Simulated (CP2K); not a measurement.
**BH (SMILES [BH]): a chain of runs**

Wanted: a structure relaxation (GFN2-xTB), then the harmonic vibrations of BH. 

Program for the calculation: CP2K 2026.2.

1 further run of the same task is left out (it didn't finish).

**What was measured.**

Huber and Herzberg, Constants of Diatomic Molecules quotes, for the gas: bond length 1.2324 Å.

How close the calculation comes is told below.

## 1. Starting point

BH has 2 atoms, charge 0, and is taken as a singlet. As SMILES, `[BH]`. All atoms were displaced at random from a relaxed shape. The run starts from this shape.

Bond lengths: B1–H2 1.229 Å.

## 2. A structure relaxation at GFN2-xTB (run 1)

The input, molecule.xyz:

```xyz
2

B      0.008788     0.007461     0.033213
H     -0.001121     0.011056     1.262601
```

The input, calc.inp:

```
&GLOBAL
  PROJECT_NAME calc
  RUN_TYPE GEO_OPT
  PRINT_LEVEL LOW
&END
&MOTION
  &GEO_OPT
    OPTIMIZER LBFGS
    MAX_ITER 100
    MAX_FORCE 1.0E-04
    RMS_FORCE 6.7E-05
  &END
  &PRINT
    &TRAJECTORY
      &EACH
        GEO_OPT 1
      &END
    &END
    &FORCES ON
      &EACH
        GEO_OPT 1
      &END
    &END
    &RESTART OFF
    &END
    &RESTART_HISTORY OFF
    &END
  &END
&END
&FORCE_EVAL
  METHOD Quickstep
  &DFT
    CHARGE 0
    MULTIPLICITY 1
    &QS
      METHOD XTB
      EPS_DEFAULT 1.0E-10
      &XTB
        GFN_TYPE TBLITE
        &TBLITE
          METHOD GFN2
        &END
        CHECK_ATOMIC_CHARGES F
      &END
    &END
    &POISSON
      PERIODIC NONE
      POISSON_SOLVER ANALYTIC
    &END
    &SCF
      SCF_GUESS ATOMIC
      EPS_SCF 1.0E-07
      MAX_SCF 150
      ADDED_MOS 2
      &DIAGONALIZATION
        ALGORITHM STANDARD
      &END
      &MIXING
        METHOD DIRECT_P_MIXING
        ALPHA 0.4
      &END
    &END
    &PRINT
      &MOMENTS
        PERIODIC F
        REFERENCE COM
        MAX_MOMENT 1
      &END
      &MULLIKEN OFF
      &END
      &HIRSHFELD OFF
      &END
    &END
  &END
  &SUBSYS
    &CELL
      ABC [angstrom] 12 12 13.2
      PERIODIC NONE
    &END
    &TOPOLOGY
      COORD_FILE_NAME molecule.xyz
      COORD_FILE_FORMAT XYZ
      &CENTER_COORDINATES
      &END
    &END
  &END
&END
```

The run is started by

```
$ OMP_NUM_THREADS=1 cp2k.psmp -i calc.inp > calc.out 2>&1
```

Standard output (excerpt; [...] marks lines left out):

```text
CP2K| version string:                                       CP2K version 2026.2
[...]
 GLOBAL| Method name                                                        CP2K
[...]
 GLOBAL| Run type                                                        GEO_OPT
[...]
                             - Atoms:                                          2
[...]
                             - Spherical basis functions:                      5
[...]
 Number of electrons:                                                          4
[...]
  *** SCF run converged in     8 steps ***
[...]
 ENERGY| Total FORCE_EVAL ( QS ) energy [hartree]             -1.562329061907871
[...]
 OPT| Step number                                                              1
[...]
 OPT| Total energy [hartree]                                       -1.5639728756
[...]
 OPT| Step number                                                              2
[...]
 OPT| Total energy [hartree]                                       -1.5639853328
[...]
 OPT| Step number                                                              3
[...]
 OPT| Total energy [hartree]                                       -1.5639861029
[...]
 ***                    GEOMETRY OPTIMIZATION COMPLETED                      ***
[...]
  *** SCF run converged in     1 steps ***
[...]
  Fermi energy:                                                -0.31052977408741
[...]
 TB_DIPOLE| Moment [Debye]          0.00695579      -0.00252357      -0.86298927
 TB_DIPOLE| Derivative [a.u.]       0.00000000       0.00000000       0.00000000
 ENERGY| Total FORCE_EVAL ( QS ) energy [hartree]             -1.563986102885158
[...]
```

It took 1.1 s on 1 thread of Intel Xeon Platinum 8488C (Sapphire Rapids), shared host; peak memory 0.19 GiB.

Steps, from the record of the run:

| step | energy from the first frame kept (eV) | largest force (eV/Å) |
| --- | --- | --- |
| 1 | 0.0000 | 0.1327 |
| 2 | -0.0003 | 0.0325 |
| 3 | -0.0004 | 0.0006 |
| 4 | -0.0004 | 0.0006 |

After the run. Bond lengths: B1–H2 1.165 Å.

## 3. The harmonic vibrations at GFN2-xTB (run 2)

The input, molecule.xyz:

```xyz
2

B      6.004695     5.998297     6.017493
H      5.995305     6.001703     7.182507
```

The input, calc.inp:

```
&FORCE_EVAL
  METHOD Quickstep
  &DFT
    &QS
      METHOD XTB
      EPS_DEFAULT 1.0E-10
      &XTB
        GFN_TYPE TBLITE
        &TBLITE
          METHOD GFN2
        &END TBLITE
        CHECK_ATOMIC_CHARGES F
      &END XTB
    &END QS
    &POISSON
      PERIODIC NONE
      POISSON_SOLVER ANALYTIC
    &END POISSON
    &SCF
      SCF_GUESS ATOMIC
      EPS_SCF 1.0E-08
      MAX_SCF 150
      ADDED_MOS 2
      &DIAGONALIZATION
        ALGORITHM STANDARD
      &END DIAGONALIZATION
      &MIXING
        METHOD DIRECT_P_MIXING
        ALPHA 0.4
      &END MIXING
    &END SCF
    &PRINT
      &MOMENTS
        PERIODIC F
        REFERENCE COM
        MAX_MOMENT 1
      &END MOMENTS
      &MULLIKEN OFF
      &END MULLIKEN
      &HIRSHFELD OFF
      &END HIRSHFELD
    &END PRINT
  &END DFT
  &SUBSYS
    &CELL
      ABC 12 12 13.2
      PERIODIC NONE
    &END CELL
    &TOPOLOGY
      COORD_FILE_NAME molecule.xyz
      COORD_FILE_FORMAT XYZ
      &CENTER_COORDINATES
      &END CENTER_COORDINATES
    &END TOPOLOGY
  &END SUBSYS
&END FORCE_EVAL

&VIBRATIONAL_ANALYSIS
  DX 0.01
  INTENSITIES T
  NPROC_REP 1
  &PRINT
    &PROGRAM_RUN_INFO ON
    &END PROGRAM_RUN_INFO
  &END PRINT
&END VIBRATIONAL_ANALYSIS

&GLOBAL
  PROJECT calc
  RUN_TYPE VIBRATIONAL_ANALYSIS
  PRINT_LEVEL LOW
&END GLOBAL
```

The run is started by

```
$ OMP_NUM_THREADS=1 cp2k.psmp calc.inp > calc.out
```

Standard output (excerpt; [...] marks lines left out):

```text
CP2K| version string:                                       CP2K version 2026.2
[...]
 GLOBAL| Method name                                                        CP2K
[...]
 GLOBAL| Run type                                           VIBRATIONAL_ANALYSIS
[...]
                             - Atoms:                                          2
[...]
                             - Spherical basis functions:                      5
[...]
  Dipole moment [Debye]
    X=    0.00002774 Y=   -0.00001006 Z=   -0.01258672     Total=     0.01258675
 VIB|
[...]
 VIB|Frequency (cm^-1)  2.7194459591E+03
 VIB|IR int (KM/Mole)   4.7642109552E+01
[...]
```

Wall time 1.2 s (1 thread of Intel Xeon Platinum 8488C (Sapphire Rapids), shared host); peak memory 0.2 GiB.

## 4. Results

```
                                                  quantity        value
                  run 1, GFN2-xTB: total energy at the end  -1.56399 Eh
run 1, GFN2-xTB: dipole moment (from atomic charges alone)       0.86 D
                              run 1, GFN2-xTB: bond length      1.165 Å
                      run 2, GFN2-xTB: harmonic wavenumber    2719 cm⁻¹
                        run 2, GFN2-xTB: zero-point energy  16.3 kJ/mol
```

What this shows: The dipole (run 1, GFN2-xTB) comes from point charges on the atoms alone, without atomic dipoles, so it is partial. The optimisation (run 1, GFN2-xTB) took 3 steps and changed the energy by -0.045 eV. Experiment gives 1.232 Å for the bond length (Huber and Herzberg, Constants of Diatomic Molecules), so the computed value is 0.067 Å (5 %) too low. The one mode (run 2, GFN2-xTB) is real, so the shape is a minimum at this level.
